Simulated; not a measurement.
# Al₂NH (triplet): correlated methods under varied settings, part 2 of 2

Gaussian basis; the settings change from run to run.

### 4 CCSD(T) on ROHF/cc-pVDZ

in.yaml

```yaml
crystal:
  periodic: [false, false, false]
  atoms:
    - {symbol: Al, position_ang: [0.000000, -0.162621, 1.857018]}
    - {symbol: Al, position_ang: [0.000000, 0.205260, -0.708096]}
    - {symbol: N, position_ang: [0.000000, -0.160437, -2.419003]}
    - {symbol: H, position_ang: [0.000000, 1.088104, 2.859862]}
basis:
  gaussian: {orbitals: cc-pVDZ}
magnetization: {spin_polarized: false, initial_magnetization: 2}
correlation: {method: ccsd_t, electrons: valence}
accuracy: high
scf: {lower_state_search: full}
```

Run with:

```sh
$ dft run in.yaml --threads 1 --pin off --events-out ev --progress --plain --max-ram 2393MiB
```

Output:

```text
Functional definition: HF
  name "HF"
  cite "Fock, Z. Phys. 61, 126 (1930) doi:10.1007/BF01340294"
  parent pbe
  exchange = exact_x
  correlation = 0
1137 factors; integrals over basis functions are off by at most 3.2e-9 eV
mean field evaluation 1: about -14644.2859 eV, gradient 5.2e1 eV
mean field evaluation 2: about -14644.2920 eV, gradient 5.2e1 eV
mean field evaluation 4: about -14652.3877 eV, gradient 2.8e1 eV
mean field evaluation 8: about -14658.6611 eV, gradient 1.5e0 eV
mean field evaluation 16: about -14659.1356 eV, gradient 1.0e-1 eV
mean field evaluation 32: about -14658.8992 eV, gradient 1.1e0 eV
mean field evaluation 64: about -14658.9431 eV, gradient 5.2e0 eV
mean field evaluation 96: about -14658.7340 eV, gradient 2.5e-8 eV
mean field evaluation 128: about -14659.1343 eV, gradient 3.8e-1 eV
mean field evaluation 160: about -14659.1346 eV, gradient 4.8e-2 eV
mean field evaluation 192: about -14657.6422 eV, gradient 4.2e-1 eV
mean field evaluation 224: about -14658.3084 eV, gradient 8.7e0 eV
mean field evaluation 256: about -14654.7927 eV, gradient 2.4e0 eV
mean field evaluation 288: about -14658.8965 eV, gradient 2.6e0 eV
mean field evaluation 320: about -14587.6316 eV, gradient 1.5e2 eV
mean field evaluation 352: about -14659.0944 eV, gradient 2.4e-8 eV
mean field evaluation 384: about -14659.0870 eV, gradient 8.2e-2 eV
mean field evaluation 416: about -14659.0535 eV, gradient 1.3e0 eV
mean field evaluation 448: about -14658.7474 eV, gradient 4.5e0 eV
mean field evaluation 480: about -14657.7698 eV, gradient 5.8e-4 eV
mean field evaluation 512: about -14657.6250 eV, gradient 4.8e-1 eV
mean field evaluation 544: about -14658.7340 eV, gradient 1.4e-2 eV
mean field evaluation 576: about -14657.2804 eV, gradient 8.3e-2 eV
mean field evaluation 608: about -14656.9867 eV, gradient 8.7e-2 eV
mean field evaluation 640: about -14659.3791 eV, gradient 1.8e-3 eV
mean field evaluation 672: about -14656.9869 eV, gradient 6.0e-2 eV
mean field evaluation 704: about -14659.0944 eV, gradient 7.0e-3 eV
mean field evaluation 736: about -14654.8069 eV, gradient 2.0e0 eV
mean field evaluation 768: about -14657.7698 eV, gradient 7.9e-4 eV
mean field evaluation 800: about -14657.6312 eV, gradient 1.9e-2 eV
mean field evaluation 832: about -14653.8499 eV, gradient 8.8e0 eV
mean field evaluation 864: about -14653.3823 eV, gradient 3.2e0 eV
mean field evaluation 896: about -14655.7629 eV, gradient 1.6e-3 eV
mean field evaluation 928: about -14652.8837 eV, gradient 2.8e0 eV
mean field evaluation 960: about -14658.2181 eV, gradient 1.1e0 eV
mean field evaluation 992: about -14656.5235 eV, gradient 2.5e0 eV
mean field evaluation 1024: about -14657.7698 eV, gradient 1.6e-2 eV
mean field evaluation 1056: about -14655.8371 eV, gradient 7.7e-2 eV
mean field evaluation 1088: about -14655.6434 eV, gradient 5.4e0 eV
mean field evaluation 1120: about -14658.7340 eV, gradient 2.5e-8 eV
mean field evaluation 1152: about -14659.0944 eV, gradient 6.8e-3 eV
mean field evaluation 1184: about -14657.6312 eV, gradient 8.7e-4 eV
mean field evaluation 1216: about -14656.1711 eV, gradient 1.8e0 eV
mean field evaluation 1248: about -14656.9872 eV, gradient 2.6e-3 eV
mean field evaluation 1280: about -14657.9154 eV, gradient 5.4e0 eV
mean field evaluation 1312: about -14659.0943 eV, gradient 4.0e-2 eV
mean field evaluation 1344: about -14655.2102 eV, gradient 1.1e-3 eV
mean field evaluation 1376: about -14655.8370 eV, gradient 1.0e-1 eV
mean field evaluation 1408: about -14654.4766 eV, gradient 1.5e0 eV
mean field evaluation 1440: about -14654.6598 eV, gradient 3.9e-3 eV
mean field evaluation 1472: about -14653.6811 eV, gradient 1.1e-3 eV
mean field evaluation 1504: about -14658.2775 eV, gradient 1.1e0 eV
mean field evaluation 1536: about -14659.0934 eV, gradient 1.9e-1 eV
mean field evaluation 1568: about -14654.5901 eV, gradient 1.3e1 eV
mean field evaluation 1600: about -14656.4510 eV, gradient 6.0e-1 eV
mean field evaluation 1632: about -14657.5674 eV, gradient 4.7e0 eV
mean field evaluation 1664: about -14655.7642 eV, gradient 2.2e0 eV
mean field evaluation 1696: about -14655.2102 eV, gradient 1.1e-3 eV
mean field evaluation 1728: about -14652.7513 eV, gradient 2.0e1 eV
mean field evaluation 1760: about -14659.1356 eV, gradient 9.4e-3 eV
mean field evaluation 1792: about -14655.2052 eV, gradient 2.6e-1 eV
mean field evaluation 1824: about -14654.2501 eV, gradient 1.6e1 eV
mean field evaluation 1856: about -14655.1895 eV, gradient 9.0e-1 eV
mean field evaluation 1888: about -14653.9979 eV, gradient 4.3e-2 eV
mean field -14659.37910597 eV, -538.7222456603 hartree, gradient 8.9e-8 eV, S^2 2.000000; 31 other end points of the search recorded, 0 dependent functions left out
mean field evaluation 1920: about -14659.1994 eV, gradient 1.6e0 eV
mean field evaluation 1952: about -14657.3326 eV, gradient 9.0e0 eV
mean field evaluation 1984: about -14660.0614 eV, gradient 2.2e-8 eV
mean field evaluation 2016: about -14659.6071 eV, gradient 1.1e0 eV
mean field evaluation 2048: about -14659.9366 eV, gradient 9.1e-6 eV
mean field evaluation 2080: about -14659.4794 eV, gradient 2.5e-1 eV
mean field evaluation 2112: about -14659.4924 eV, gradient 1.6e-1 eV
mean field evaluation 2144: about -14659.4789 eV, gradient 5.1e-1 eV
mean field evaluation 2176: about -14660.0465 eV, gradient 3.2e-1 eV
mean field evaluation 2208: about -14660.0319 eV, gradient 7.3e-1 eV
mean field evaluation 2240: about -14660.0629 eV, gradient 1.8e-2 eV
mean field evaluation 2272: about -14658.4549 eV, gradient 5.0e0 eV
mean field evaluation 2304: about -14659.9363 eV, gradient 8.7e-2 eV
mean field evaluation 2336: about -14659.1321 eV, gradient 2.5e0 eV
mean field evaluation 2368: about -14659.5883 eV, gradient 9.5e-7 eV
mean field evaluation 2400: about -14659.1708 eV, gradient 3.5e0 eV
mean field evaluation 2432: about -14659.5881 eV, gradient 4.2e-2 eV
mean field evaluation 2464: about -14656.4544 eV, gradient 2.2e0 eV
mean field evaluation 2496: about -14659.5877 eV, gradient 6.6e-2 eV
mean field evaluation 2528: about -14659.0892 eV, gradient 8.9e-1 eV
mean field evaluation 2560: about -14660.0447 eV, gradient 3.2e-1 eV
mean field evaluation 2592: about -14660.0495 eV, gradient 9.8e-8 eV
determinant -14659.37910597 eV, -538.7222456603 hartree, with singles and doubles -14666.49890533 eV, -538.9838934608 hartree
determinant -14659.13564035 eV, -538.7132984639 hartree, with singles and doubles -14666.77117812 eV, -538.9938993013 hartree
determinant -14659.09435472 eV, -538.7117812450 hartree, with singles and doubles -14666.70548231 eV, -538.9914850249 hartree
determinant -14658.73401714 eV, -538.6985390831 hartree, with singles and doubles -14666.47540729 eV, -538.9830299239 hartree
determinant -14658.06730794 eV, -538.6740379721 hartree, with singles and doubles -14665.89040833 eV, -538.9615316087 hartree
determinant -14657.76977629 eV, -538.6631038854 hartree, with singles and doubles -14665.62819594 eV, -538.9518954811 hartree
determinant -14657.63118996 eV, -538.6580109316 hartree, with singles and doubles -14665.47868789 eV, -538.9464011616 hartree
determinant -14657.28049370 eV, -538.6451230820 hartree, with singles and doubles -14665.20329438 eV, -538.9362806365 hartree
determinant -14656.98715790 eV, -538.6343431901 hartree, with singles and doubles -14663.90804724 eV, -538.8886811822 hartree
determinant -14656.41214946 eV, -538.6132120198 hartree, with singles and doubles -14664.47194910 eV, -538.9094041933 hartree
determinant -14659.37910597 eV, -538.7222456603 hartree, with singles and doubles -14666.73104149 eV, -538.9924243073 hartree
determinant -14659.13564035 eV, -538.7132984639 hartree, with singles and doubles -14666.79997632 eV, -538.9949576156 hartree
determinant -14659.09435472 eV, -538.7117812450 hartree, with singles and doubles -14666.73250024 eV, -538.9924779155 hartree
determinant -14658.73401714 eV, -538.6985390831 hartree, with singles and doubles -14666.69197377 eV, -538.9909885951 hartree
determinant -14658.50354664 eV, -538.6900694484 hartree, with singles and doubles -14666.69891026 eV, -538.9912435064 hartree
determinant -14658.50354664 eV, -538.6900694484 hartree, with singles and doubles -14666.74919824 eV, -538.9930915556 hartree
unrestricted determinant -14660.06135119 eV, -538.7473177098 hartree, S^2 2.6595
11 core orbitals not correlated: weight in the atoms' cores, before any rotation towards them, 1.000 or more for the frozen orbitals, at most 0.000 for the correlated occupied ones
reference -14659.13564035 eV, -538.7132984639 hartree; 7, 5 occupied and 37, 39 virtual orbitals, 1137 factors
second order -6.66818292 eV of doubles, -0.08943288 eV of singles
cycle   1  -7.66433334 eV  change    2.6e-6 eV  update   5.3e-6
cycle   2  -7.66433333 eV  change    1.7e-8 eV  update   4.3e-6
cycle   3  -7.66433139 eV  change    1.9e-6 eV  update   4.0e-6
cycle   4  -7.66433283 eV  change   -1.4e-6 eV  update   1.8e-6
cycle   5  -7.66433427 eV  change   -1.4e-6 eV  update   1.5e-6
cycle   6  -7.66433456 eV  change   -2.9e-7 eV  update   1.2e-6
cycle   7  -7.66433424 eV  change    3.2e-7 eV  update   9.6e-7
cycle   8  -7.66433468 eV  change   -4.4e-7 eV  update   5.9e-7
cycle   9  -7.66433507 eV  change   -3.9e-7 eV  update   4.1e-7
cycle  10  -7.66433512 eV  change   -5.8e-8 eV  update   2.9e-7
cycle  11  -7.66433531 eV  change   -1.8e-7 eV  update   1.8e-7
cycle  12  -7.66433532 eV  change   -9.2e-9 eV  update   1.1e-7
cycle  13  -7.66433535 eV  change   -3.4e-8 eV  update   9.0e-8
cycle  14  -7.66433514 eV  change    2.1e-7 eV  update   1.3e-7
cycle  15  -7.66433509 eV  change    4.6e-8 eV  update   7.2e-8
cycle  16  -7.66433507 eV  change    2.1e-8 eV  update   4.4e-8
cycle  17  -7.66433505 eV  change    1.6e-8 eV  update   3.2e-8
cycle  18  -7.66433506 eV  change   -3.7e-9 eV  update   2.0e-8
cycle  19  -7.66433506 eV  change   -3.4e-9 eV  update   1.4e-8
cycle  20  -7.66433507 eV  change   -6.2e-9 eV  update   8.6e-9
cycle  21  -7.66433507 eV  change   -5.9e-9 eV  update   5.9e-9
cycle  22  -7.66433508 eV  change   -2.8e-9 eV  update   3.4e-9
cycle  23  -7.66433508 eV  change  -8.0e-10 eV  update   2.3e-9
cycle  24  -7.66433508 eV  change  -2.6e-10 eV  update   1.8e-9
cycle  25  -7.66433508 eV  change   9.0e-10 eV  update   1.4e-9
cycle  26  -7.66433508 eV  change   3.2e-10 eV  update   1.1e-9
cycle  27  -7.66433508 eV  change   3.3e-10 eV  update  6.6e-10
perturbative correction -0.43204461 eV, -0.0158773465 hartree
Total energy: -14667.23202003 eV, -539.0108349293 hartree
```

Wall time 59 s (1 thread of Arm Neoverse V1, shared host).

From the report: correlation -8.0964 eV; T1 0.065; largest double amplitude 0.08.

### 5 All runs side by side

 † marks a result that the program doubts.

| level | correlated | functions | energy (eV) | time |
| --- | --- | --- | --- | --- |
| BCCD(T) on UHF/cc-pVDZ (beside a point charge) † | outside noble gas | 55 | -14667.2103 | 32 s |
| MRCISD+Q(relaxed)(2,4)/STO-3G † | outside noble gas | 24 | -14483.9477 | 3.2 s |
| CCSD(T) on ROHF/cc-pVDZ | valence | 55 | -14667.2320 | 59 s |

### 6 Outcome

The summary covers parts 1 to 2.

```
quantity                                   value
    runs                                       3
quickest  MRCISD+Q(relaxed)(2,4)/STO-3G †, 3.2 s
 slowest           CCSD(T) on ROHF/cc-pVDZ, 59 s
```

Total energies in different bases, with other cores or another treatment of relativity can't be set against each other. CCSD(T) on ROHF/cc-pVDZ took 18 times as long as MRCISD+Q(relaxed)(2,4)/STO-3G †; the jobs differ in more than the method.
